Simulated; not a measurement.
# AlP+ (doublet): trial inputs and their diagnosis at distance Al1–P2 = 2.381 Å

2 inputs are run for AlP+ (doublet) as typed; the log has to tell whether the result can be used and what must change.

Program: an electronic-structure code, Gaussian basis. Level of theory: the settings change from run to run. These are calculated values, not measurements.

### Step 1. The geometry

The geometry derives from a PBE0/def2-TZVP stationary point (not a proven minimum). One bond is set to the value named and the two fragments are kept rigid.

2 atoms, charge 1, spin multiplicity 2.

Atoms are counted from 1 here; the program's logs count them from 0.

Bond lengths: Al1–P2 2.381 Å.

### Step 2. Attempt 1

File in.yaml:

```yaml
crystal:
  periodic: [false, false, false]
  atoms:
    - {symbol: Al, position_ang: [0.000000, 0.000000, 0.000000]}
    - {symbol: P, position_ang: [0.000000, 0.000000, 2.380600]}
basis:
  gaussian: {orbitals: STO-3G}
total_charge: 1
magnetization: {spin_polarized: false, initial_magnetization: 7}
correlation: {method: mp2, electrons: all}
accuracy: high
output: {forces: true}
```

Launch:

```bash
$ dft run in.yaml --threads 1 --pin off --events-out ev --progress --plain --max-ram 2393MiB
```

What it wrote:

```text
Functional definition: HF
  name "HF"
  cite "Fock, Z. Phys. 61, 126 (1930) doi:10.1007/BF01340294"
  parent pbe
  exchange = exact_x
  correlation = 0
293 factors; integrals over basis functions are off by at most 4.1e-9 eV
mean field evaluation 1: about -15648.7596 eV, gradient 7.7e0 eV
mean field evaluation 2: about -15648.7849 eV, gradient 7.7e0 eV
mean field evaluation 4: about -15649.4359 eV, gradient 1.1e-1 eV
mean field evaluation 8: about -15649.4356 eV, gradient 4.4e-6 eV
mean field -15649.43560028 eV, -575.1061507418 hartree, gradient 1.1e-8 eV, S^2 15.750000; 0 other end points of the search recorded, 0 dependent functions left out
mean field evaluation 16: about -15649.4373 eV, gradient 8.3e-4 eV
reference -15649.43560028 eV, -575.1061507418 hartree; 17, 10 occupied and 1, 8 virtual orbitals, 293 factors
second order -0.12511574 eV of doubles, -0.00121450 eV of singles
the calculation of the forces begins
Total energy: -15649.56193052 eV, -575.1107932924 hartree
Atom 0 at     0.000000     0.000000     0.000000 Å, force     0.000000    -0.000000    -4.835830 eV/Å
Atom 1 at     0.000000     0.000000     2.380600 Å, force    -0.000000     0.000000     4.835830 eV/Å
Dipole moment:     0.000000     0.000000     1.209080 e Å
```

It took 0.21 s on 1 thread of Arm Neoverse V1, shared host.

What is wrong: The run converged, which proves nothing about the input. Far too many unpaired electrons are asked for. Its energy belongs to the state of multiplicity 8, not to the doublet that was meant. Fix: set initial_magnetization to that of the wanted state.

### Step 3. Attempt 2

File in.yaml:

```yaml
crystal:
  periodic: [false, false, false]
  atoms:
    - {symbol: Al, position_ang: [0.000000, 0.000000, 0.000000]}
    - {symbol: P, position_ang: [0.000000, 0.000000, 2.380600]}
basis:
  gaussian: {orbitals: def2-SVPD, fitting: {mean_field: def2-universal-jkfit}}
total_charge: 1
magnetization: {spin_polarized: false, initial_magnetization: 5}
correlation: {method: ccsdt_q_b, electrons: outside_noble_gas}
scf: {lower_state_search: full}
```

Launched as before.

What it wrote:

```text
Functional definition: HF
  name "HF"
  cite "Fock, Z. Phys. 61, 126 (1930) doi:10.1007/BF01340294"
  parent pbe
  exchange = exact_x
  correlation = 0
256 factors; integrals over basis functions are off by at most 1.8e-1 eV
mean field evaluation 1: about -15837.9217 eV, gradient 6.6e0 eV
mean field evaluation 2: about -15838.5544 eV, gradient 1.8e0 eV
mean field evaluation 4: about -15838.6037 eV, gradient 2.3e-1 eV
mean field evaluation 8: about -15838.5545 eV, gradient 1.8e0 eV
mean field evaluation 16: about -15838.5982 eV, gradient 6.7e-1 eV
mean field evaluation 32: about -15806.9324 eV, gradient 1.5e2 eV
mean field evaluation 64: about -15838.6049 eV, gradient 2.5e-1 eV
mean field evaluation 96: about -15838.6059 eV, gradient 1.1e-2 eV
mean field -15838.60591888 eV, -582.0580317263 hartree, gradient 1.8e-6 eV, S^2 8.750000; 8 other end points of the search recorded, 0 dependent functions left out
determinant -15838.60591888 eV, -582.0580317263 hartree, with singles and doubles -15841.20063185 eV, -582.1533856692 hartree
determinant -15835.60691861 eV, -581.9478204992 hartree, with singles and doubles -15838.37115091 eV, -582.0494041626 hartree
10 core orbitals not correlated: weight in the atoms' cores, before any rotation towards them, 1.000 or more for the frozen orbitals, at most 0.000 for the correlated occupied ones
reference -15838.60591888 eV, -582.0580317263 hartree; 6, 1 occupied and 32, 37 virtual orbitals, 256 factors
second order -2.02246335 eV of doubles, -0.01112497 eV of singles
cycle   1  -2.44441501 eV  change   -4.1e-1 eV  update   5.8e-2
cycle   2  -2.66454764 eV  change   -2.2e-1 eV  update   2.7e-2
cycle   3  -2.68462781 eV  change   -2.0e-2 eV  update   1.1e-2
cycle   4  -2.69170959 eV  change   -7.1e-3 eV  update   5.2e-3
cycle   5  -2.68967064 eV  change    2.0e-3 eV  update   1.7e-3
cycle   6  -2.68923459 eV  change    4.4e-4 eV  update   6.5e-4
cycle   7  -2.68974756 eV  change   -5.1e-4 eV  update   2.5e-4
cycle   8  -2.68988474 eV  change   -1.4e-4 eV  update   8.3e-5
cycle   9  -2.68981018 eV  change    7.5e-5 eV  update   2.9e-5
cycle  10  -2.68979402 eV  change    1.6e-5 eV  update   1.0e-5
cycle  11  -2.68980327 eV  change   -9.2e-6 eV  update   3.5e-6
cycle  12  -2.68980371 eV  change   -4.5e-7 eV  update   1.4e-6
cycle  13  -2.68980373 eV  change   -1.6e-8 eV  update   5.4e-7
perturbative correction -0.00367524 eV, -0.0001350624 hartree
Total energy: -15841.29939785 eV, -582.1570152526 hartree
```

It took 7 s on 1 thread of Arm Neoverse V1, shared host.

**Diagnosis.** The run converged, which proves nothing about the input. Far too many unpaired electrons are asked for. Its energy belongs to the state of multiplicity 6, not to the doublet that was meant. To mend it, set initial_magnetization to that of the wanted state.

### Step 4. Summary

| attempt | level | ended | cause | time |
| --- | --- | --- | --- | --- |
| 1 | MP2 on ROHF/STO-3G | converged | far too many unpaired electrons are asked for | 0.21 s |
| 2 | CCSDT(Q)/B on ROHF/def2-SVPD | converged | far too many unpaired electrons are asked for | 7 s |

2 converged. The input that converges on a wrong geometry or spin is the dangerous one: no error points at it, so geometry and ⟨S²⟩ have to be checked.
